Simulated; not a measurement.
Q: LiBr (rock salt, Fm-3m) is relaxed with the unnamed program at the HSE06 level (PAW). What lattice parameters of the conventional cell result?

A: a = 5.474 Å.

Q: Is it a metal or does it have a gap at this level?

A: A gap of 6.22 eV.

Measured, for comparison: gap (eV) 7.60 [temperature not stated; as given in arXiv:2211.14644] against 6.22; a (Å) 5.459 [0 K or low temperature; as given in Klaus Doll, Hermann Stoll, Physical review. B, Condensed matter (1998), arXiv:cond-mat/9801031] against 5.474. The calculation is for a static lattice.

The cell was relaxed with HSE06 under the symmetry of its start. The hybrid was solved on a coarse mesh, the path and, where they were found, the r²SCAN edge points; its band edges are the extreme levels among these. Spin–orbit coupling is left out wherever it is not named.

Potentials: the later of the program's two PAW sets.
